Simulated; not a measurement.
# AlP₂H (triplet): one geometry, many settings

Aim: run AlP₂H (triplet) at one geometry under a spread of methods and options, and see what each costs and gives.

Program: an electronic-structure code, Gaussian basis. Level of theory: the settings change from run to run. These are calculated values, not measurements.

28 further runs of the same task are left out: 4 for a known fault of the program, 7 that didn't finish, 17 set aside as unsound or not needed.

### Step 1. The geometry

The geometry is a PBE0/def2-TZVP stationary point (not a proven minimum).

4 atoms, charge 0, spin multiplicity 3.

Atoms are counted from 1 here; the program's logs count them from 0.

Bond lengths: Al1–P2 2.256 Å, Al1–P3 2.256 Å, Al1–H4 1.569 Å, P2–P3 2.130 Å. Angles: P2–Al1–P3 56.3°, P2–Al1–H4 151.8°, P3–Al1–H4 151.8°, Al1–P2–P3 61.8°, Al1–P3–P2 61.8°.

### Step 2. HF/cc-pVDZ

The input, in.yaml:

```yaml
crystal:
  periodic: [false, false, false]
  atoms:
    - {symbol: Al, position_ang: [0.000000, 0.000000, 1.352626]}
    - {symbol: P, position_ang: [0.000000, 1.064756, -0.636684]}
    - {symbol: P, position_ang: [0.000000, -1.064755, -0.636684]}
    - {symbol: H, position_ang: [0.000000, 0.000000, 2.921863]}
basis:
  gaussian: {orbitals: cc-pVDZ, fitting: {mean_field: def2-universal-jkfit}}
magnetization: {spin_polarized: true, initial_magnetization: 2}
hamiltonian: {xc: hf}
accuracy: high
output: {orbitals: {seedname: orbitals}}
```

The run is started by

```
$ dft run in.yaml --threads 1 --pin off --events-out ev --progress --plain --max-ram 2393MiB
```

The log of the run:

```text
Functional definition: HF
  name "HF"
  cite "Fock, Z. Phys. 61, 126 (1930) doi:10.1007/BF01340294"
  parent pbe
  exchange = exact_x
  correlation = 0
402 factors; integrals over basis functions are off by at most 3.8e-1 eV
mean field evaluation 1: about -25140.6156 eV, gradient 9.2e0 eV
mean field evaluation 2: about -25141.5176 eV, gradient 3.8e0 eV
mean field evaluation 4: about -25141.7040 eV, gradient 5.3e-1 eV
mean field evaluation 8: about -25141.7171 eV, gradient 1.1e-8 eV
mean field evaluation 16: about -25141.6971 eV, gradient 3.3e-1 eV
mean field evaluation 32: about -25141.4555 eV, gradient 1.3e0 eV
mean field evaluation 64: about -25141.7171 eV, gradient 1.1e-8 eV
mean field -25141.71710225 eV, -923.9410618399 hartree, gradient 1.1e-8 eV, S^2 2.092996; 2 other end points of the search recorded, 0 dependent functions left out
reference -25141.71710225 eV, -923.9410618399 hartree; 23, 21 occupied and 36, 38 virtual orbitals, 402 factors
Total energy: -25141.71710225 eV, -923.9410618399 hartree
```

Run time: 1.4 s. Hardware: 1 thread of Arm Neoverse V2, shared host.

From the report: ⟨S²⟩ of the determinant 2.093 (pure triplet: 2.00).

### Step 3. CCSD(T) on UHF/6-31G

Changes to in.yaml since step 2:

```diff
@@ -8,6 +8,5 @@
 basis:
-  gaussian: {orbitals: cc-pVDZ, fitting: {mean_field: def2-universal-jkfit}}
+  gaussian: {orbitals: 6-31G}
 magnetization: {spin_polarized: true, initial_magnetization: 2}
-hamiltonian: {xc: hf}
+correlation: {method: ccsd_t, electrons: valence}
 accuracy: high
-output: {orbitals: {seedname: orbitals}}
```

Same command.

The log of the run:

```text
Functional definition: HF
  name "HF"
  cite "Fock, Z. Phys. 61, 126 (1930) doi:10.1007/BF01340294"
  parent pbe
  exchange = exact_x
  correlation = 0
895 factors; integrals over basis functions are off by at most 3.9e-9 eV
mean field evaluation 1: about -25136.5293 eV, gradient 8.8e0 eV
mean field evaluation 2: about -25136.5401 eV, gradient 8.8e0 eV
mean field evaluation 4: about -25137.5648 eV, gradient 1.1e0 eV
mean field evaluation 8: about -25137.6084 eV, gradient 1.1e-2 eV
mean field evaluation 16: about -25136.5297 eV, gradient 8.8e0 eV
mean field evaluation 32: about -25136.7137 eV, gradient 6.8e-1 eV
mean field evaluation 64: about -25136.5468 eV, gradient 1.7e0 eV
mean field evaluation 96: about -25135.1975 eV, gradient 6.8e-2 eV
mean field evaluation 128: about -25134.4644 eV, gradient 2.0e-1 eV
mean field evaluation 160: about -25136.6154 eV, gradient 5.3e-4 eV
mean field evaluation 192: about -25133.7440 eV, gradient 4.9e-1 eV
mean field evaluation 224: about -25134.4677 eV, gradient 1.1e-2 eV
mean field evaluation 256: about -25136.1958 eV, gradient 1.1e0 eV
mean field evaluation 288: about -25134.3220 eV, gradient 2.0e-3 eV
mean field evaluation 320: about -25133.8370 eV, gradient 1.7e0 eV
mean field evaluation 352: about -25133.7570 eV, gradient 7.1e-2 eV
mean field -25137.60842388 eV, -923.7900706945 hartree, gradient 2.7e-8 eV, S^2 2.098192; 12 other end points of the search recorded, 0 dependent functions left out
determinant -25137.60842388 eV, -923.7900706945 hartree, with singles and doubles -25141.78131901 eV, -923.9434217622 hartree
determinant -25136.61538679 eV, -923.7535772546 hartree, with singles and doubles -25140.17860227 eV, -923.8845230082 hartree
determinant -25136.23537924 eV, -923.7396122348 hartree, with singles and doubles -25140.16496820 eV, -923.8840219655 hartree
determinant -25135.19759734 eV, -923.7014744533 hartree, with singles and doubles -25140.08899426 eV, -923.8812299747 hartree
determinant -25134.46773142 eV, -923.6746523754 hartree, with singles and doubles -25138.22515396 eV, -923.8127351071 hartree
determinant -25134.32204743 eV, -923.6692985876 hartree, with singles and doubles -25139.25179758 eV, -923.8504635643 hartree
15 core orbitals not correlated: weight in the atoms' cores, before any rotation towards them, 1.000 or more for the frozen orbitals, at most 0.000 for the correlated occupied ones
reference -25137.60842388 eV, -923.7900706945 hartree; 8, 6 occupied and 18, 20 virtual orbitals, 895 factors
second order -3.54094824 eV of doubles, -0.00000000 eV of singles
cycle   1  -4.17297637 eV  change   -8.1e-5 eV  update   1.1e-3
cycle   2  -4.17305031 eV  change   -7.4e-5 eV  update   7.3e-4
cycle   3  -4.17309125 eV  change   -4.1e-5 eV  update   2.8e-4
cycle   4  -4.17319502 eV  change   -1.0e-4 eV  update   1.2e-4
cycle   5  -4.17335309 eV  change   -1.6e-4 eV  update   3.2e-5
cycle   6  -4.17338809 eV  change   -3.5e-5 eV  update   1.1e-5
cycle   7  -4.17338631 eV  change    1.8e-6 eV  update   3.7e-6
cycle   8  -4.17338570 eV  change    6.1e-7 eV  update   9.0e-7
cycle   9  -4.17338569 eV  change    5.2e-9 eV  update   3.3e-7
cycle  10  -4.17338576 eV  change   -6.8e-8 eV  update   1.1e-7
cycle  11  -4.17338584 eV  change   -7.8e-8 eV  update   4.8e-8
cycle  12  -4.17338585 eV  change   -7.9e-9 eV  update   2.6e-8
cycle  13  -4.17338554 eV  change    3.0e-7 eV  update   1.0e-7
cycle  14  -4.17338550 eV  change    4.0e-8 eV  update   3.7e-8
cycle  15  -4.17338549 eV  change    7.0e-9 eV  update   1.3e-8
cycle  16  -4.17338549 eV  change  -8.6e-10 eV  update   4.6e-9
cycle  17  -4.17338550 eV  change  -6.4e-11 eV  update   1.7e-9
perturbative correction -0.15901942 eV, -0.0058438561 hartree
Total energy: -25141.94082880 eV, -923.9492836387 hartree
```

It took 4.9 s on 1 thread of Arm Neoverse V2, shared host.

From the report: ⟨S²⟩ of the determinant 2.098 (pure triplet: 2.00); correlation -4.3324 eV; T1 0.027; largest double amplitude 0.07.

### Step 4. CCSD on UHF/6-31G*

Changes to in.yaml since step 3:

```diff
@@ -8,5 +8,6 @@
 basis:
-  gaussian: {orbitals: 6-31G}
+  gaussian: {orbitals: "6-31G*"}
 magnetization: {spin_polarized: true, initial_magnetization: 2}
-correlation: {method: ccsd_t, electrons: valence}
-accuracy: high
+hamiltonian: {pseudopotentials: {relativity: scalar}}
+correlation: {method: ccsd, electrons: outside_noble_gas}
+output: {forces: true}
```

Launched as before.

The log of the run:

```text
Functional definition: HF
  name "HF"
  cite "Fock, Z. Phys. 61, 126 (1930) doi:10.1007/BF01340294"
  parent pbe
  exchange = exact_x
  correlation = 0
527 factors; integrals over basis functions are off by at most 1.1e-3 eV
mean field evaluation 1: about -25189.6309 eV, gradient 9.5e0 eV
mean field evaluation 2: about -25189.6861 eV, gradient 9.5e0 eV
mean field evaluation 4: about -25190.7599 eV, gradient 1.5e0 eV
mean field evaluation 8: about -25190.8079 eV, gradient 2.8e-1 eV
mean field evaluation 16: about -25190.5524 eV, gradient 3.8e0 eV
mean field evaluation 32: about -25190.0117 eV, gradient 2.1e-6 eV
mean field evaluation 64: about -25190.0117 eV, gradient 1.4e-5 eV
mean field evaluation 96: about -25190.0117 eV, gradient 1.3e-4 eV
mean field evaluation 128: about -25188.4096 eV, gradient 8.2e-4 eV
mean field evaluation 160: about -25187.1914 eV, gradient 2.5e0 eV
mean field evaluation 192: about -25186.9777 eV, gradient 7.6e-4 eV
mean field evaluation 224: about -25189.2303 eV, gradient 2.9e-2 eV
mean field evaluation 256: about -25187.0633 eV, gradient 1.3e-1 eV
mean field evaluation 288: about -25186.6612 eV, gradient 1.7e0 eV
mean field evaluation 320: about -25190.8122 eV, gradient 5.9e-3 eV
mean field evaluation 352: about -25188.4096 eV, gradient 3.5e-2 eV
mean field evaluation 384: about -25186.9776 eV, gradient 2.9e-2 eV
mean field evaluation 416: about -25187.0407 eV, gradient 1.7e-2 eV
mean field -25190.81215792 eV, -925.7452718578 hartree, gradient 8.4e-6 eV, S^2 2.092211; 12 other end points of the search recorded, 0 dependent functions left out
determinant -25190.81215792 eV, -925.7452718578 hartree, with singles and doubles -25198.29000132 eV, -926.0200775340 hartree
determinant -25190.01169518 eV, -925.7158553947 hartree, with singles and doubles -25196.92639478 eV, -925.9699659181 hartree
determinant -25189.23038273 eV, -925.6871426918 hartree, with singles and doubles -25196.55327595 eV, -925.9562540540 hartree
determinant -25188.40964209 eV, -925.6569810294 hartree, with singles and doubles -25196.49270964 eV, -925.9540282831 hartree
determinant -25187.75617632 eV, -925.6329666053 hartree, with singles and doubles -25195.90530920 eV, -925.9324417151 hartree
determinant -25187.36816650 eV, -925.6187075076 hartree, with singles and doubles -25194.13006944 eV, -925.8672028572 hartree
15 core orbitals not correlated: weight in the atoms' cores, before any rotation towards them, 1.000 or more for the frozen orbitals, at most 0.000 for the correlated occupied ones
reference -25190.81215792 eV, -925.7452718578 hartree; 8, 6 occupied and 36, 38 virtual orbitals, 527 factors
second order -6.59797025 eV of doubles, -0.00000000 eV of singles
cycle   1  -7.47804786 eV  change   -2.0e-4 eV  update   1.0e-3
cycle   2  -7.47828316 eV  change   -2.4e-4 eV  update   6.3e-4
cycle   3  -7.47821192 eV  change    7.1e-5 eV  update   2.9e-4
cycle   4  -7.47817421 eV  change    3.8e-5 eV  update   1.1e-4
cycle   5  -7.47834555 eV  change   -1.7e-4 eV  update   3.0e-5
cycle   6  -7.47839574 eV  change   -5.0e-5 eV  update   9.7e-6
cycle   7  -7.47839351 eV  change    2.2e-6 eV  update   2.7e-6
cycle   8  -7.47839240 eV  change    1.1e-6 eV  update   8.9e-7
cycle   9  -7.47839256 eV  change   -1.6e-7 eV  update   3.2e-7
cycle  10  -7.47839270 eV  change   -1.5e-7 eV  update   1.1e-7
the calculation of the forces begins
Total energy: -25198.29055062 eV, -926.0200977207 hartree
Relativity: scalar
Atom 0 at     0.000000     0.000000     1.352626 Å, force    -0.000000     0.000000    -0.048983 eV/Å
Atom 1 at     0.000000     1.064756    -0.636684 Å, force    -0.000000     0.451912    -0.056836 eV/Å
Atom 2 at     0.000000    -1.064755    -0.636684 Å, force    -0.000000    -0.451912    -0.056836 eV/Å
Atom 3 at     0.000000     0.000000     2.921863 Å, force    -0.000000    -0.000000     0.162655 eV/Å
Dipole moment:     0.000000    -0.000000     0.524963 e Å
```

Run time: 10 s. Hardware: 1 thread of Arm Neoverse V2, shared host.

From the report: ⟨S²⟩ of the determinant 2.092 (pure triplet: 2.00); correlation -7.4784 eV; T1 0.025; largest double amplitude 0.06.

### Step 5. MP2 on UHF/cc-pVDZ

Changes to in.yaml since step 4:

```diff
@@ -8,6 +8,6 @@
 basis:
-  gaussian: {orbitals: "6-31G*"}
+  gaussian: {orbitals: cc-pVDZ}
 magnetization: {spin_polarized: true, initial_magnetization: 2}
-hamiltonian: {pseudopotentials: {relativity: scalar}}
-correlation: {method: ccsd, electrons: outside_noble_gas}
+correlation: {method: mp2, electrons: outside_noble_gas}
+accuracy: high
 output: {forces: true}
```

Launched as before.

The log of the run:

```text
Functional definition: HF
  name "HF"
  cite "Fock, Z. Phys. 61, 126 (1930) doi:10.1007/BF01340294"
  parent pbe
  exchange = exact_x
  correlation = 0
1266 factors; integrals over basis functions are off by at most 3.5e-9 eV
mean field evaluation 1: about -25140.6077 eV, gradient 9.2e0 eV
mean field evaluation 2: about -25140.6163 eV, gradient 9.2e0 eV
mean field evaluation 4: about -25141.6646 eV, gradient 1.6e0 eV
mean field evaluation 8: about -25141.7194 eV, gradient 1.4e-2 eV
mean field evaluation 16: about -25140.2070 eV, gradient 6.6e0 eV
mean field evaluation 32: about -25141.7093 eV, gradient 6.2e-1 eV
mean field -25141.71943459 eV, -923.9411475516 hartree, gradient 2.8e-8 eV, S^2 2.092956; 8 other end points of the search recorded, 0 dependent functions left out
15 core orbitals not correlated: weight in the atoms' cores, before any rotation towards them, 1.000 or more for the frozen orbitals, at most 0.000 for the correlated occupied ones
reference -25141.71943459 eV, -923.9411475516 hartree; 8, 6 occupied and 36, 38 virtual orbitals, 1266 factors
second order -7.15073100 eV of doubles, -0.00000000 eV of singles
the calculation of the forces begins
Total energy: -25148.87016559 eV, -924.2039320690 hartree
Atom 0 at     0.000000     0.000000     1.352626 Å, force     0.000000     0.000000     0.636198 eV/Å
Atom 1 at     0.000000     1.064756    -0.636684 Å, force    -0.000000     0.889145    -0.317130 eV/Å
Atom 2 at     0.000000    -1.064755    -0.636684 Å, force     0.000000    -0.889145    -0.317130 eV/Å
Atom 3 at     0.000000     0.000000     2.921863 Å, force    -0.000000    -0.000000    -0.001938 eV/Å
Dipole moment:    -0.000000     0.000000     0.516294 e Å
```

It took 6 s on 1 thread of Arm Neoverse V2, shared host.

From the report: ⟨S²⟩ of the determinant 2.093 (pure triplet: 2.00).

### Step 6. MP2 on ROHF/cc-pVDZ

Changes to in.yaml since step 5:

```diff
@@ -9,5 +9,4 @@
   gaussian: {orbitals: cc-pVDZ}
-magnetization: {spin_polarized: true, initial_magnetization: 2}
+magnetization: {spin_polarized: false, initial_magnetization: 2}
 correlation: {method: mp2, electrons: outside_noble_gas}
-accuracy: high
 output: {forces: true}
```

Same command.

The log of the run:

```text
Functional definition: HF
  name "HF"
  cite "Fock, Z. Phys. 61, 126 (1930) doi:10.1007/BF01340294"
  parent pbe
  exchange = exact_x
  correlation = 0
608 factors; integrals over basis functions are off by at most 1.3e-3 eV
mean field evaluation 1: about -25140.5940 eV, gradient 1.1e1 eV
mean field evaluation 2: about -25140.6034 eV, gradient 1.1e1 eV
mean field evaluation 4: about -25141.3616 eV, gradient 1.8e0 eV
mean field evaluation 8: about -25141.3820 eV, gradient 6.6e-4 eV
mean field evaluation 16: about -25140.6254 eV, gradient 3.5e-6 eV
mean field evaluation 32: about -25141.3588 eV, gradient 5.3e-1 eV
mean field -25141.38199503 eV, -923.9287468766 hartree, gradient 1.3e-6 eV, S^2 2.000000; 10 other end points of the search recorded, 0 dependent functions left out
mean field evaluation 64: about -25141.5197 eV, gradient 3.8e0 eV
mean field evaluation 96: about -25141.3082 eV, gradient 1.4e0 eV
15 core orbitals not correlated: weight in the atoms' cores, before any rotation towards them, 1.000 or more for the frozen orbitals, at most 0.000 for the correlated occupied ones
reference -25141.38199503 eV, -923.9287468766 hartree; 8, 6 occupied and 36, 38 virtual orbitals, 608 factors
second order -7.54283903 eV of doubles, -0.15567026 eV of singles
the calculation of the forces begins
Total energy: -25149.08050432 eV, -924.2116618749 hartree
Atom 0 at     0.000000     0.000000     1.352626 Å, force     0.000000    -0.000000     0.632431 eV/Å
Atom 1 at     0.000000     1.064756    -0.636684 Å, force    -0.000000     1.235731    -0.316133 eV/Å
Atom 2 at     0.000000    -1.064755    -0.636684 Å, force     0.000000    -1.235731    -0.316133 eV/Å
Atom 3 at     0.000000     0.000000     2.921863 Å, force    -0.000000    -0.000000    -0.000166 eV/Å
Dipole moment:    -0.000000     0.000000     0.487093 e Å
```

It took 3.8 s on 1 thread of Arm Neoverse V2, shared host.

### Step 7. NEVPT2(4,4)/STO-3G

Changes to in.yaml since step 6:

```diff
@@ -8,5 +8,5 @@
 basis:
-  gaussian: {orbitals: cc-pVDZ}
+  gaussian: {orbitals: STO-3G}
 magnetization: {spin_polarized: false, initial_magnetization: 2}
-correlation: {method: mp2, electrons: outside_noble_gas}
-output: {forces: true}
+correlation: {method: sc_nevpt2, electrons: all, active_space: {window: {electrons: 4, orbitals: 4}}}
+accuracy: high
```

Launched as before.

The log of the run:

```text
Functional definition: HF
  name "HF"
  cite "Fock, Z. Phys. 61, 126 (1930) doi:10.1007/BF01340294"
  parent pbe
  exchange = exact_x
  correlation = 0
529 factors; integrals over basis functions are off by at most 7.1e-9 eV
mean field evaluation 1: about -24850.4330 eV, gradient 1.7e1 eV
mean field evaluation 2: about -24850.4589 eV, gradient 1.7e1 eV
mean field evaluation 4: about -24852.1709 eV, gradient 1.0e0 eV
mean field evaluation 8: about -24852.1760 eV, gradient 7.1e-5 eV
mean field evaluation 16: about -24852.3241 eV, gradient 4.1e-2 eV
mean field evaluation 32: about -24852.1760 eV, gradient 2.7e-7 eV
mean field evaluation 64: about -24852.2475 eV, gradient 9.5e-1 eV
mean field -24852.32344264 eV, -913.3060410073 hartree, gradient 2.3e-8 eV, S^2 2.000000; 8 other end points of the search recorded, 0 dependent functions left out
reference -24852.25165631 eV, -913.3034029081 hartree; 23, 21 occupied and 5, 7 virtual orbitals, 529 factors
state -24852.80857134 eV, -913.3238691579 hartree
state -24852.80857134 eV, -913.3238691579 hartree; corrected -24855.01380700 eV, -913.4049100736 hartree
state -24852.79491323 eV, -913.3233672319 hartree
state -24852.79491323 eV, -913.3233672319 hartree; corrected -24854.95196707 eV, -913.4026374982 hartree
state -24852.80857134 eV, -913.3238691579 hartree; corrected -24855.01380700 eV, -913.4049100736 hartree
state -24852.78019919 eV, -913.3228265009 hartree
state -24852.78019919 eV, -913.3228265009 hartree; corrected -24854.90428946 eV, -913.4008853785 hartree
state -24852.80857134 eV, -913.3238691579 hartree; corrected -24855.01380700 eV, -913.4049100736 hartree
2 active orbitals were swapped for others, from the solution at -24852.79489192 eV, -913.3233664488 hartree to that at -24852.80855691 eV, -913.3238686277 hartree; typed "places" are swapped only where nearly empty or full, and so, without "given_window_search", are "orbital_numbers", "shells" and a window whose orbitals a file names under [Active]
Total energy: -24855.01380700 eV, -913.4049100736 hartree
```

Wall time 3.2 s (1 thread of Arm Neoverse V2, shared host).

From the report: 18 determinants; active occupations 1.97, 1.00, 1.00, 0.03.

(Continued in part 2 of 2.)
